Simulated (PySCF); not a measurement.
Calculation: CAM-B3LYP-D3(BJ)/def2-TZVP (PySCF 2.14.0).

```python
import json, numpy as np
from pyscf import gto, dft
from fastk import lowrank_exchange
atoms = """
C      0.858391     0.048913     0.053038
C     -0.614309    -0.030485    -0.072144
H      1.350605     0.993679     0.234691
H      1.461731    -0.847038     0.087498
H     -0.924411    -0.880398    -0.682633
H     -1.033681     0.876346    -0.510666
H     -1.098915    -0.157475     0.906024
"""
def scf(charge, spin, dm0=None):
    mol = gto.M(atom=atoms, basis='def2-tzvp', ecp={}, charge=charge, spin=spin, verbose=4, max_memory=5040)
    mf = dft.KS(mol, xc='cam-b3lyp').density_fit(auxbasis="def2-universal-jkfit")
    mf.disp = 'd3bj'
    mf.grids.level = 3
    mf.conv_tol = 1e-8
    mf.max_cycle = 60
    mf.kernel(dm0)
    if not mf.converged:
        mf = mf.newton().run(mf.mo_coeff, mf.mo_occ).undo_soscf()
    return mf
mf = scf(0, 1)
lowrank_exchange(mf)  # same exchange matrices as the stock routine, built faster for response steps
mo, _, stable, _ = mf.stability(return_status=True)
if not stable:
    mf.kernel(mf.make_rdm1(mo, mf.mo_occ))
e, occ = np.ravel(mf.mo_energy), np.ravel(mf.mo_occ)
ev = 27.211386245988
occupied, empty = np.sort(e[occ > 0]) * ev, np.sort(e[occ == 0]) * ev
print("highest occupied levels (eV):", np.round(occupied[-6:], 3))
print("lowest empty levels (eV):", np.round(empty[:6], 3))
res = dict(converged=bool(mf.converged), energy=mf.e_tot, dispersion=float(mf.get_dispersion()) if mf.do_disp() else 0.0, nlc=bool(mf.do_nlc()), nao=mf.mol.nao, cycles=mf.cycles,
           occupied=occupied[-8:].tolist(), empty=empty[:8].tolist(), dipole=mf.dip_moment().tolist(), s2=float(mf.spin_square()[0]),
           mulliken=mf.mulliken_pop(verbose=3)[1].tolist(), meta_lowdin=mf.mulliken_meta(verbose=3)[1].tolist())
res["spin_pop"] = mf.mulliken_spin_pop(verbose=3)[1].tolist()
json.dump(res, open("result.json", "w"))
```

Output (fastk is a local helper that only speeds up exchange builds; the second block of atomic charges is the meta-Löwdin one):

```
nuclear repulsion = 37.0743961887535
number of shells = 42
number of NR pGTOs = 132
number of NR cGTOs = 92
basis = def2-tzvp
ecp = {}

******** <class 'pyscf.df.df_jk.DFUKS'> ********
method = DFUKS
initial guess = minao
damping factor = 0
level_shift factor = 0
DIIS = <class 'pyscf.scf.diis.CDIIS'>
diis_start_cycle = 1
diis_space = 8
diis_damp = 0
SCF conv_tol = 1e-08
SCF conv_tol_grad = None
SCF max_cycles = 60
direct_scf = False
number electrons alpha = 9  beta = 8
XC library pyscf.dft.libxc version 7.1.2
    S. Lehtola, C. Steigemann, M. J. T. Oliveira, and M. A. L. Marques,  SoftwareX 7, 1–5 (2018)
XC functionals = cam-b3lyp
    T. Yanai, D. P. Tew, and N. C. Handy,  Chem. Phys. Lett. 393, 51 (2004)
radial grids:
    Treutler-Ahlrichs [JCP 102, 346 (1995); DOI:10.1063/1.469408] (M4) radial grids

becke partition: Becke, JCP 88, 2547 (1988); DOI:10.1063/1.454033
grids dens level: 3
symmetrized grids: False
small_rho_cutoff = 0
tot grids = 77280
******** <class 'pyscf.df.df.DF'> ********
auxbasis = def2-universal-jkfit
Create RSH-DF object <pyscf.df.df.DF object at 0x822870ae990> for omega=0.33
******** <class 'pyscf.df.df.DF'> ********
auxbasis = auxmol.basis = def2-universal-jkfit
Calc dispersion correction with DFTD3.
Parameters: xc=cam-b3lyp, version=d3bj, atm=False
init E= -79.0771070185236
  alpha nocc = 9  HOMO = -0.164948909731972  LUMO = 0.0530461794589243
  beta  nocc = 8  HOMO = -0.400731716763531  LUMO = -0.164948909731972

WARN: HOMO -0.164948909731972 >= LUMO -0.164948909731972

cycle= 1 E= -79.1247149993829  delta_E= -0.0476  |g|= 0.142  |ddm|=  1.2
  alpha nocc = 9  HOMO = -0.235049596593932  LUMO = 0.0942613782596915
  beta  nocc = 8  HOMO = -0.396032107386386  LUMO = 0.0141382195536721
  HOMO = -0.235049596594  LUMO = 0.0141382195537  gap/eV = 6.78075
cycle= 2 E= -79.1314766614458  delta_E= -0.00676  |g|= 0.104  |ddm|= 0.152
  alpha nocc = 9  HOMO = -0.266453132604223  LUMO = 0.0873613542368261
  beta  nocc = 8  HOMO = -0.421112234619141  LUMO = -0.00888235065393062
  HOMO = -0.266453132604  LUMO = -0.00888235065393  gap/eV = 7.00886
cycle= 3 E= -79.1369232745773  delta_E= -0.00545  |g|= 0.0162  |ddm|= 0.0722
  alpha nocc = 9  HOMO = -0.266701614375307  LUMO = 0.0890493371984427
  beta  nocc = 8  HOMO = -0.418467763685126  LUMO = -0.00341586268409344
  HOMO = -0.266701614375  LUMO = -0.00341586268409  gap/eV = 7.16437
cycle= 4 E= -79.1371697370902  delta_E= -0.000246  |g|= 0.00343  |ddm|= 0.019
  alpha nocc = 9  HOMO = -0.266559101608149  LUMO = 0.0890006557999676
  beta  nocc = 8  HOMO = -0.418141593925291  LUMO = -0.00190831014818826
  HOMO = -0.266559101608  LUMO = -0.00190831014819  gap/eV = 7.20151
cycle= 5 E= -79.1371876274837  delta_E= -1.79e-05  |g|= 0.00188  |ddm|= 0.00573
  alpha nocc = 9  HOMO = -0.267185980320406  LUMO = 0.0890678877928082
  beta  nocc = 8  HOMO = -0.41823345152293  LUMO = -0.00215101091374947
  HOMO = -0.26718598032  LUMO = -0.00215101091375  gap/eV = 7.21197
cycle= 6 E= -79.1371905156707  delta_E= -2.89e-06  |g|= 0.000591  |ddm|= 0.00232
  alpha nocc = 9  HOMO = -0.267162371417072  LUMO = 0.0890730973064535
  beta  nocc = 8  HOMO = -0.418243661716819  LUMO = -0.00203555094856966
  HOMO = -0.267162371417  LUMO = -0.00203555094857  gap/eV = 7.21447
cycle= 7 E= -79.1371908834928  delta_E= -3.68e-07  |g|= 0.000131  |ddm|= 0.000928
  alpha nocc = 9  HOMO = -0.26717410388704  LUMO = 0.0890734347285722
  beta  nocc = 8  HOMO = -0.418236241890273  LUMO = -0.00204702844714788
  HOMO = -0.267174103887  LUMO = -0.00204702844715  gap/eV = 7.21448
cycle= 8 E= -79.137190904966  delta_E= -2.15e-08  |g|= 3.7e-05  |ddm|= 0.000238
  alpha nocc = 9  HOMO = -0.26716654198211  LUMO = 0.0890722159998596
  beta  nocc = 8  HOMO = -0.418236410865124  LUMO = -0.00204504548528917
  HOMO = -0.267166541982  LUMO = -0.00204504548529  gap/eV = 7.21432
cycle= 9 E= -79.1371909070429  delta_E= -2.08e-09  |g|= 9.62e-06  |ddm|= 7.57e-05
  alpha nocc = 9  HOMO = -0.267166872444072  LUMO = 0.089072442871803
  beta  nocc = 8  HOMO = -0.418236601469641  LUMO = -0.00204614342272791
  HOMO = -0.267166872444  LUMO = -0.00204614342273  gap/eV = 7.21430
Extra cycle  E= -79.1371909071592  delta_E= -1.16e-10  |g|= 4.25e-06  |ddm|= 1.72e-05
converged SCF energy = -79.1371909071592  <S^2> = 0.75420754  2S+1 = 2.0042031
uhf_internal: lowest eigs of H = [0.43679969 0.45607099 0.49330991]
<class 'pyscf.df.df_jk.DFUKS'> wavefunction is stable in the internal stability analysis
highest occupied levels (eV): [-12.695 -12.542 -12.315 -11.512 -11.381  -7.27 ]
lowest empty levels (eV): [-0.056  2.402  2.424  3.306  3.492  3.788]
Calc dispersion correction with DFTD3.
Parameters: xc=cam-b3lyp, version=d3bj, atm=False
Dipole moment(X, Y, Z, Debye): -0.28323, -0.02616,  0.09632
 ** Mulliken atomic charges   ( Nelec_alpha | Nelec_beta ) **
charge of  0C =     -0.27934  (     3.66853      2.61081 )
charge of  1C =     -0.32602  (     3.12315      3.20287 )
charge of  2H =      0.12219  (     0.41981      0.45800 )
charge of  3H =      0.12200  (     0.41997      0.45804 )
charge of  4H =      0.11875  (     0.44905      0.43219 )
charge of  5H =      0.11841  (     0.44830      0.43329 )
charge of  6H =      0.12402  (     0.47119      0.40479 )
 ** Mulliken pop alpha/beta on meta-lowdin orthogonal AOs **
 ** Mulliken atomic charges   ( Nelec_alpha | Nelec_beta ) **
charge of  0C =     -0.25906  (     3.63689      2.62216 )
charge of  1C =     -0.32916  (     3.14011      3.18905 )
charge of  2H =      0.11587  (     0.42862      0.45551 )
charge of  3H =      0.11570  (     0.42872      0.45558 )
charge of  4H =      0.11815  (     0.44844      0.43341 )
charge of  5H =      0.11799  (     0.44768      0.43433 )
charge of  6H =      0.12050  (     0.46954      0.40996 )
 ** Mulliken Spin Density (per atom)  **
spin density of  0 C =      1.05772
spin density of  1 C =     -0.07972
spin density of  2 H =     -0.03819
spin density of  3 H =     -0.03807
spin density of  4 H =      0.01686
spin density of  5 H =      0.01500
spin density of  6 H =      0.06640
```

Cost: very roughly 27 core-seconds.
